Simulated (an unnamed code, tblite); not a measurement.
## Ladder of methods for the bulk modulus B0 of hexagonal BN

Reference value: 27.4 ± 0.9 GPa (measured, room temperature, not corrected to a static lattice; as tabulated in Muhammad et al. (2024), arXiv:2307.07533).

Question: What do GFN1-xTB, LDA, PBE, PBEsol, RPBE, PBE-D3(BJ), PBE-D4, PBEsol-D3(BJ), rVV10, r²SCAN, r²SCAN-D4, r²SCAN+rVV10 give, and how far is each from the reference?

Answer: 
```tsv
level (code)	value (GPa)	cell (Å³/atom)	difference (%)
GFN1-xTB (tblite)	10.9	9.32	-60
LDA (unnamed code)	27.1	8.71	-1.1
PBE (unnamed code)	1.52	11.65	-94
PBEsol (unnamed code)	9.28	9.57	-66
RPBE (unnamed code)	1.47	13.57	-95
PBE-D3(BJ) (unnamed code)	27.5	9.00	+0.4
PBE-D4 (unnamed code)	30.8	8.92	+12.4
PBEsol-D3(BJ) (unnamed code)	31.0	8.69	+13.1
rVV10 (unnamed code)	34.8	9.11	+27
r²SCAN (unnamed code)	19.8	9.33	-28
r²SCAN-D4 (unnamed code)	31.4	8.92	+14.6
r²SCAN+rVV10 (unnamed code)	34.9	8.84	+27
```

The reference is not for a static lattice or low temperature, so close values are not ranked against it. Off by more than 20 %, or 28 % on the side where a correction would as a rule narrow the miss (bounds picked here): RPBE (-95 %), PBE (-94 %), PBEsol (-66 %), GFN1-xTB (-60 %), r²SCAN (-28 %). Within the reference's own bar: LDA, PBE-D3(BJ).

The measured value isn't corrected to a static lattice, so vibrations enter the comparison. A static lattice is as a rule stiffer than a warm one, by over a tenth in soft solids.  GFN1-xTB: the method was fitted mainly to molecules. GFN1-xTB: the run uses a supercell at the zone centre in place of a k mesh. LDA: LDA has no dispersion term either, though it tends to give short spacings of layers, chains or molecules. PBE, PBEsol, RPBE: for a layered or molecular solid the relaxed cell lies over 5 % above the published volume, where the minimum can be shallow. PBE, PBEsol, RPBE, r²SCAN: the cell comes from a level without a dispersion term, which matters for the spacing of layers, chains or molecules. Each level is taken at its own relaxed cell. Cutoffs differ between the levels. The unnamed code's density-functional and Hartree–Fock values are scalar-relativistic unless marked +SOC, with PAW data made under PBE.

Differences are worked out from the printed values.

The unnamed code is a first-principles code.
